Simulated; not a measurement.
# FMg: geometry optimisation from a Python script

Aim: a geometry optimisation, for FMg, run from a script. SMILES: [Mg]F.

Computed with the Python package of the program. Level of theory: CAM-B3LYP/def2-TZVP.

## (1) The system

Bond lengths: Mg1–F2 1.963 Å.

Input file fmg.xyz:

```xyz
2

Mg    0.98130    0.00000    0.00000
F    -0.98130    0.00000    0.00000
```

## (2) The script

fmg.py reads:

```python
import itertools

import dft as az
from ase.data import atomic_numbers, covalent_radii
import numpy as np


def main() -> None:
    mol = az.Crystal.molecule_from_extxyz("fmg.xyz")

    calc = (
        mol.calculation()
        .basis(gaussian="def2-TZVP")
        .functional("CAM-B3LYP")
        .spin("collinear", total=1)
    )
    symbols = [site.symbol for site in mol.cartesian_sites]
    start = np.array([site.position_ang for site in mol.cartesian_sites], dtype=float)
    data = calc.relax(force_tolerance=0.005, max_steps=100).run().report
    end = np.array(data["positions_ang"])

    for key in ("converged", "free_energy_ev", "reference_energy_ev", "n_frozen", "n_occupied", "n_virtual"):
        print(f"{key:22s} {data[key]}")

    radius = [covalent_radii[atomic_numbers[s]] for s in symbols]
    span = lambda where, i, j: np.linalg.norm(where[i] - where[j])
    bonded = [(i, j) for i, j in itertools.combinations(range(len(symbols)), 2) if min(span(start, i, j), span(end, i, j)) < 1.2 * (radius[i] + radius[j])]
    print("pair        before    after (A)")
    for i, j in bonded:
        print(f"{symbols[i]}{i}-{symbols[j]}{j}".ljust(10), f"{span(start, i, j):8.4f} {span(end, i, j):8.4f}")
    with open("fmg_opt.xyz", "w") as handle:
        handle.write(f"{len(symbols)}\nrelaxed FMg\n")
        handle.writelines(f"{s:2s} {x:11.6f} {y:11.6f} {z:11.6f}\n" for s, (x, y, z) in zip(symbols, end))


if __name__ == "__main__":
    main()
```

## (3) What the engine is handed

The engine receives this input:

```yaml
crystal:
  periodic: [false, false, false]
  atoms:
    - { symbol: Mg, position_ang: [0.9813, 0.0, 0.0] }
    - { symbol: F, position_ang: [-0.9813, 0.0, 0.0] }
basis:
  gaussian:
    orbitals: def2-TZVP
hamiltonian:
  xc: cam_b3lyp
magnetization:
  spin_polarized: true
  initial_magnetization: 1.0
relax:
  f_tol: 0.005
  max_steps: 100
```

## (4) Launch

Started as:

```console
> python fmg.py
```

**Question.** What results will this script give? Wanted: total energy; dipole moment; <S²> of the mean field; moves of the relaxation; energy gained; last largest force component.

The runs gave:

| quantity | value |
| --- | --- |
| total energy | -8162.9256 eV |
| dipole moment | 3.32 D |
| <S²> of the mean field (pure state) | 0.750 (0.75) |
| moves of the relaxation | 4 |
| energy gained | 0.285 eV |
| last largest force component | 0.0018 eV/Å |

The relaxed geometry gives a rotational constant B of 0.51275 cm⁻¹ for the commonest isotopes; measured is 0.519273 cm⁻¹ (quoted in “Radiative Decay Rate and Branching Fractions of MgF”, 2023, arxiv:2303.16276), a miss of -1.3 %. The relaxation took 4 moves; the largest shift is 0.101 Å. Against the measured dipole moment of FMg, 2.88 D (“Hyperfine resolved optical spectroscopy of the A^2\Pi \leftarrow X^2\Sigma^+ transition in MgF”, 2021, arxiv:2112.06555), the calculated 3.32 D is off by +15.1 %. Reading the output:
- The end point is the stationary point reached from this start; no frequency run checks that it is a minimum, and the basis set is modest.
- The species is open-shell (spin multiplicity 2).
- The spin state was assumed, and another may lie lower.

**Sources of the measured values.**

The optical data come from laser-induced fluorescence of MgF in cryogenic buffer gas beams [1][2], with the source cell cooled to 2.7 K in one of the experiments [1]. For ²⁴MgF, the 0–0 origin of A ²Π – X ²Σ⁺, defined as E₀(A) − γ/2, is 834855315.2 ± 20 MHz, the standard deviation of the fit being 3 MHz [1]. The P₁(1)/Q₁₂(1) feature, from X (v=0, N=1) to A ²Π₁/₂ (v=0, J=1/2), lies at 834294.32 ± 0.55 GHz [2]. The two do not conflict: the origin refers to the centre of the spin-orbit pair, and the line to its lower component. The spin-orbit and spin-rotation constants are strongly correlated in the fit, which fixes their sum, A + γ, at 1091346 ± 3 MHz [1]. The B ²Σ⁺ (v=0) state has its origin T₀ at 1114851907 ± 3 MHz, the uncertainty being the standard error of the fit [2].

The v=0 rotational constants are 15496.8125 MHz for X, from earlier millimetre-wave work quoted in [1], 15788.2 ± 0.3 MHz for A [1] and 16066.9 ± 0.8 MHz for B [2]. For A ²Π₁/₂ (v=1), a comparison of three spectral features gives 15430 ± 40 MHz, with the relative laser frequency dominating the uncertainty [2]. This constant is given for the ²Π₁/₂ component alone, whose effective value is lowered by the rotational mixing of the two spin-orbit components, so its difference from the v=0 constant of the whole ²Π state should not be read as a purely vibrational effect.

The ¹⁹F hyperfine constants of X (v=0) are b_F = 214.2 MHz and c = 178.5 MHz, also quoted from the earlier work, which used b = b_F − c/3 [1]. In B (v=0) they are b_F = 443 ± 18 MHz and c = 653 ± 56 MHz [2]. For A (v=0) the fit gives a = 109 ± 6 MHz, d = 135 ± 7 MHz and the combination b_F + 2c/3 = −52 ± 14 MHz [1]; the last is not a Fermi contact term alone.

Stark shifts of rotational lines in the A–X spectrum give permanent electric dipole moments for ²⁴MgF of 2.88 ± 0.20 D in X and 3.20 ± 0.22 D in A [1].

Sources

[1] "Hyperfine resolved optical spectroscopy of the A$^2\Pi \leftarrow $X$^2\Sigma^+$ transition in MgF" (2021, arXiv:2112.06555)
[2] "Spectroscopy of laser cooling transitions in MgF" (2024, arXiv:2403.11785)

From “Radiative Decay Rate and Branching Fractions of MgF”, 2023, arxiv:2303.16276, for the gas of FMg: rotational constant 0.519273 ± 0.000000042 cm⁻¹.

“Hyperfine resolved optical spectroscopy of the A^2\Pi \leftarrow X^2\Sigma^+ transition in MgF”, 2021, arxiv:2112.06555 reports, for the gas of FMg: dipole moment 2.88 ± 0.2 D.

Cost: of two timed runs behind this (inputs of 2 atoms), the shorter took 8.9 s of wall time and the longer 9.4 s, on one thread of Arm Neoverse V1. The hosts were shared with other jobs. The program was a development build.
